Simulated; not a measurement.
# H3O+: one structure at several levels

Aim: energy, forces and dipole at a structure displaced at random from a GFN2-xTB minimum, from CCSD(T) and from density functionals.

Method: single points in def2-TZVPP; program: unnamed code, Gaussian basis.

Correlated methods freeze the cores.

### Step 1. Where the work starts

SMILES `[OH3+]`, 4 atoms, charge 1, spin multiplicity 1.

Atoms are counted from 1 here; the program's logs count them from 0.

Bond lengths: O1–H2 1.020 Å, O1–H3 1.068 Å, O1–H4 1.010 Å. Angles: H2–O1–H3 110.9°, H2–O1–H4 110.7°, H3–O1–H4 110.7°.

Coordinates:

```xyz
4

O     0.21800   -0.06830   -0.05360
H     0.22960    0.94840    0.02690
H    -0.46840   -0.38360   -0.80840
H    -0.00810   -0.49400    0.83410
```

### Step 2. CCSD(T)/def2-TZVPP

Contents of run/in.yaml:

```yaml
crystal:
  periodic: [false, false, false]
  atoms:
    - {symbol: O, position_ang: [0.218000, -0.068300, -0.053600]}
    - {symbol: H, position_ang: [0.229600, 0.948400, 0.026900]}
    - {symbol: H, position_ang: [-0.468400, -0.383600, -0.808400]}
    - {symbol: H, position_ang: [-0.008100, -0.494000, 0.834100]}
basis:
  gaussian: {orbitals: def2-TZVPP}
total_charge: 1
correlation: {method: ccsd_t}
output: {forces: true}
```

No record of the launch command was kept for these runs.

Output, shortened:

```text
Functional definition: HF
  name "HF"
  cite "Fock, Z. Phys. 61, 126 (1930) doi:10.1007/BF01340294"
  parent pbe
[...]
435 factors; integrals over basis functions are off by at most 1.1e-3 eV
[...]
mean field -2077.03648879 eV, -76.3296830972 hartree, gradient 4.2e-6 eV, S^2 0.000000; 0 other end points of the search recorded, 0 dependent functions left out
1 core orbitals not correlated: weight in the atoms' cores, before any rotation towards them, 1.000 or more for the frozen orbitals, at most 0.000 for the correlated occupied ones
reference -2077.03648879 eV, -76.3296830972 hartree; 4, 4 occupied and 68, 68 virtual orbitals, 435 factors
second order -7.09550640 eV of doubles, -0.00000000 eV of singles
cycle   1  -7.15185783 eV  change   -5.6e-2 eV  update   3.9e-2
[...]
cycle   9  -7.31340210 eV  change    3.7e-6 eV  update   1.4e-6
perturbative correction -0.20013339 eV, -0.0073547666 hartree
[...]
Total energy: -2084.55002429 eV, -76.6058004339 hartree
Atom 0 at     0.218000    -0.068300    -0.053600 Å, force    -2.072645     0.150314    -0.875487 eV/Å
Atom 1 at     0.229600     0.948400     0.026900 Å, force    -0.111284    -1.730825    -0.151864 eV/Å
Atom 2 at    -0.468400    -0.383600    -0.808400 Å, force     1.948960     0.978153     2.253759 eV/Å
Atom 3 at    -0.008100    -0.494000     0.834100 Å, force     0.234969     0.602358    -1.226407 eV/Å
Dipole moment:    -0.328009     0.097547     0.069901 e Å
```

Wall time 1.1 s (4 threads, shared host); peak memory 0.25 GiB.

### Step 3. PBE0-D4/def2-TZVPP

Changes to run/in.yaml since step 2:

```diff
@@ -10,3 +10,3 @@
 total_charge: 1
-correlation: {method: ccsd_t}
-output: {forces: true}
+hamiltonian: {xc: pbe0, dispersion: d4}
+output: {forces: true, orbitals: {seedname: orbitals}}
```

The log in run was not kept; the run's report gives a total energy of -2085.768110 eV.

Run time: 0.25 s. Hardware: 4 threads, shared host.

### Step 4. wB97M-V/def2-TZVPP

Changes to run/in.yaml since step 3:

```diff
@@ -10,3 +10,3 @@
 total_charge: 1
-hamiltonian: {xc: pbe0, dispersion: d4}
-output: {forces: true, orbitals: {seedname: orbitals}}
+hamiltonian: {xc: {name: wB97M-V}}
+output: {forces: true}
```

Output, shortened:

```text
Functional definition: wB97M-V
  name "wB97M-V"
  cite "Mardirossian & Head-Gordon, J. Chem. Phys. 144, 214110 (2016) doi:10.1063/1.4952647"
  cite "Becke, J. Chem. Phys. 107, 8554 (1997) doi:10.1063/1.475007"
  cite "Vydrov & Van Voorhis, J. Chem. Phys. 133, 244103 (2010) doi:10.1063/1.3521275"
  # Of w^i u^j: cxij and so on, Table III.
[...]
  gx(w, u) = 1 - cx + cx01*u + cx10*w
  gss(w, u) = css00 + css04*u^4 + css10*w + css20*w^2 + css43*w^4*u^3
  gos(w, u) = cos00 + cos10*w + (cos20 + cos21*u)*w^2 + (cos60 + cos61*u)*w^6
[...]
      + integral(e_c_pw_mod_opposite_spin*gos(b97_w_opposite, b97_u_opposite)) + vv10(b, c)
328 factors; their error is unknown
90 factors; integrals over basis functions are off by at most 9.1e-6 eV
[...]
mean field -2087.08788878 eV, -76.6990652337 hartree, gradient 3.3e-5 eV, S^2 0.000000; 0 other end points of the search recorded, 0 dependent functions left out
[...]
reference -2087.08790992 eV, -76.6990660104 hartree; 5, 5 occupied and 68, 68 virtual orbitals, 328 factors
Total energy: -2087.08790992 eV, -76.6990660104 hartree
Atom 0 at     0.218000    -0.068300    -0.053600 Å, force    -2.176830     0.185776    -0.842538 eV/Å
Atom 1 at     0.229600     0.948400     0.026900 Å, force    -0.050797    -1.671446    -0.158979 eV/Å
Atom 2 at    -0.468400    -0.383600    -0.808400 Å, force     1.950154     0.932762     2.175677 eV/Å
Atom 3 at    -0.008100    -0.494000     0.834100 Å, force     0.277473     0.552908    -1.174161 eV/Å
Dipole moment:    -0.330090     0.097959     0.069906 e Å
```

Run time: 0.55 s. Hardware: 4 threads, shared host.

### Step 5. r2SCAN-D4/def2-TZVPP

Changes to run/in.yaml since step 4:

```diff
@@ -10,3 +10,3 @@
 total_charge: 1
-hamiltonian: {xc: {name: wB97M-V}}
+hamiltonian: {xc: r2scan, dispersion: d4}
 output: {forces: true}
```

Output, shortened:

```text
Functional definition: r2SCAN
  name "r2SCAN"
  cite "Furness, Kaplan, Ning, Perdew & Sun, J. Phys. Chem. Lett. 11, 8208 (2020) doi:10.1021/acs.jpclett.0c02405"
  cite "Furness, Kaplan, Ning, Perdew & Sun, J. Phys. Chem. Lett. 11, 9248 (2020) doi:10.1021/acs.jpclett.0c03077"
  parent r2scan
[...]
328 factors; their error is unknown
[...]
mean field -2086.91139215 eV, -76.6925791020 hartree, gradient 5.6e-6 eV, S^2 0.000000; 0 other end points of the search recorded, 0 dependent functions left out
[...]
reference -2086.91139681 eV, -76.6925792734 hartree; 5, 5 occupied and 68, 68 virtual orbitals, 328 factors
Total energy: -2086.91273586 eV, -76.6926284826 hartree
Atom 0 at     0.218000    -0.068300    -0.053600 Å, force    -2.086251     0.159011    -0.860730 eV/Å
Atom 1 at     0.229600     0.948400     0.026900 Å, force    -0.076592    -1.649832    -0.153082 eV/Å
Atom 2 at    -0.468400    -0.383600    -0.808400 Å, force     1.914164     0.936469     2.170815 eV/Å
Atom 3 at    -0.008100    -0.494000     0.834100 Å, force     0.248679     0.554352    -1.157003 eV/Å
Dipole moment:    -0.328086     0.097665     0.070218 e Å
```

Run time: 0.45 s. Hardware: 4 threads, shared host.

### Step 6. PBE-D4/def2-TZVPP

Changes to run/in.yaml since step 5:

```diff
@@ -10,3 +10,3 @@
 total_charge: 1
-hamiltonian: {xc: r2scan, dispersion: d4}
+hamiltonian: {xc: pbe, dispersion: d4}
 output: {forces: true}
```

The log in run was not kept; the run's report gives a total energy of -2085.756967 eV.

It took 0.25 s on 4 threads, shared host.

### Step 7. HSE06-D4/def2-TZVPP

Changes to run/in.yaml since step 6:

```diff
@@ -10,3 +10,3 @@
 total_charge: 1
-hamiltonian: {xc: pbe, dispersion: d4}
+hamiltonian: {xc: hse06, dispersion: d4}
 output: {forces: true}
```

The log in run was not kept; the run's report gives a total energy of -2085.673883 eV.

Wall time 0.4 s (4 threads, shared host).

### Step 8. r2SCANh-D4/def2-TZVPP

Changes to run/in.yaml since step 7:

```diff
@@ -10,3 +10,3 @@
 total_charge: 1
-hamiltonian: {xc: hse06, dispersion: d4}
+hamiltonian: {xc: {name: r2SCANh}, dispersion: d4}
 output: {forces: true}
```

Output, shortened:

```text
Functional definition: r2SCANh
  name "r2SCANh"
  cite "Bursch, Neugebauer, Ehlert & Grimme, J. Chem. Phys. 156, 134105 (2022) doi:10.1063/5.0086040"
  cite "Furness, Kaplan, Ning, Perdew & Sun, J. Phys. Chem. Lett. 11, 8208 (2020) doi:10.1021/acs.jpclett.0c02405"
  cite "Furness, Kaplan, Ning, Perdew & Sun, J. Phys. Chem. Lett. 11, 9248 (2020) doi:10.1021/acs.jpclett.0c03077"
  parent r2scan
[...]
328 factors; their error is unknown
[...]
mean field -2086.77539392 eV, -76.6875812595 hartree, gradient 3.3e-6 eV, S^2 0.000000; 0 other end points of the search recorded, 0 dependent functions left out
[...]
reference -2086.77539816 eV, -76.6875814153 hartree; 5, 5 occupied and 68, 68 virtual orbitals, 328 factors
Total energy: -2086.77675242 eV, -76.6876311833 hartree
Atom 0 at     0.218000    -0.068300    -0.053600 Å, force    -2.223368     0.203572    -0.821460 eV/Å
Atom 1 at     0.229600     0.948400     0.026900 Å, force    -0.067615    -1.777376    -0.164983 eV/Å
Atom 2 at    -0.468400    -0.383600    -0.808400 Å, force     2.003903     0.969649     2.255486 eV/Å
Atom 3 at    -0.008100    -0.494000     0.834100 Å, force     0.287080     0.604155    -1.269043 eV/Å
Dipole moment:    -0.330513     0.098243     0.070379 e Å
```

Run time: 0.45 s. Hardware: 4 threads, shared host.

### Step 9. Side by side

```tsv
method	RMS force component (eV/Å)	RMS error against CCSD(T) (eV/Å)	angle to CCSD(T) forces (°)
CCSD(T)	1.287	reference	reference
PBE0-D4	1.308	0.053	2.2
wB97M-V	1.274	0.054	2.4
r2SCAN-D4	1.253	0.046	1.4
PBE-D4	1.065	0.257	6.3
HSE06-D4	1.306	0.051	2.1
r2SCANh-D4	1.321	0.058	2.0
```

Energy less the free neutral atoms in their ground states at the same level (atoms from separate runs):

Differences are taken before rounding.

```tsv
method	rung	energy less atoms (kJ/mol)	from CCSD(T) (kJ/mol)
PBE-D4	GGA	-371.9	-31.5
r2SCAN-D4	meta-GGA	-352.4	-12.1
PBE0-D4	hybrid	-338.3	+2.0
r2SCANh-D4	hybrid	-342.0	-1.6
HSE06-D4	screened hybrid	-340.4	-0.1
wB97M-V	range-separated hybrid	-366.4	-26.1
Hartree-Fock	wavefunction	-38.4	+301.9
MP2	wavefunction	-351.1	-10.7
CCSD	wavefunction	-328.5	+11.8
CCSD(T)	wavefunction	-340.3	0
```

What each level took, beside its miss in the forces (shared host):

```tsv
method	time	RMS force error (eV/Å)
CCSD(T)	1.1 s	0
PBE0-D4	0.25 s	0.053
wB97M-V	0.55 s	0.054
r2SCAN-D4	0.45 s	0.046
PBE-D4	0.25 s	0.257
HSE06-D4	0.4 s	0.051
r2SCANh-D4	0.45 s	0.058
```

### Step 10. Results

```
                                  quantity                                                                                               value
energy less free atoms, CCSD(T)/def2-TZVPP                                                                                       -340.3 kJ/mol
                       RMS force component                                                                1.065 to 1.321 eV/Å over the methods
                           RMS force error  PBE0-D4 0.053, wB97M-V 0.054, r2SCAN-D4 0.046, PBE-D4 0.257, HSE06-D4 0.051, r2SCANh-D4 0.058 eV/Å
                    HOMO and LUMO, PBE0-D4                                                                                 -20.40 and -7.54 eV
                             T1 diagnostic                                                                                               0.007
```

What this shows: Against CCSD(T) the functionals' energies less atoms differ by -31.5 to +2.0 kJ/mol, PBE-D4 by -31.5 kJ/mol. The reference is not at the basis limit: in triple zeta CCSD(T) underbinds, which counts against methods that bind more; the gaps are no ranking. On forces the order runs from r2SCAN-D4 to PBE-D4. Frozen-core CCSD(T) forces in triple zeta carry basis errors of their own, and this is one geometry, so small gaps rank nothing.
